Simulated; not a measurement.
With PBE in a plane-wave PAW code, Pd in the fcc (Cu type) structure (Fm-3m) relaxes to a = 3.943 Å. Pd has 12 nearest neighbours from 2.79 Å (cuboctahedral).

Electronic character: metallic (no gap). The magnetic state found is ferromagnetic. The net moment is 0.19 μB per atom.

The bulk modulus is 1660 kbar.

Measured, for comparison: a (Å) 3.876 [static lattice; 0 K; as given in Daniel Mejia-Rodriguez, S. B. Trickey, Physical review. B. (2018), arXiv:1807.09216] against 3.943; B₀ (GPa) 195 [static lattice; 0 K; as given in Vázquez-Parga, Fernández-Martínez, Viñes, J. Chem. Theory Comput. (2023), doi:10.1021/acs.jctc.3c00612] against 166. The calculation is for a static lattice.

The PBE relaxation kept the symmetry of its start. The final state is ferromagnetic, the only order run, not a proven ground state. The cell computed holds one magnetic atom, so no antiferromagnetic order was within reach. Spin–orbit coupling is left out wherever it is not named.

Potentials: the earlier of the program's two PAW sets.
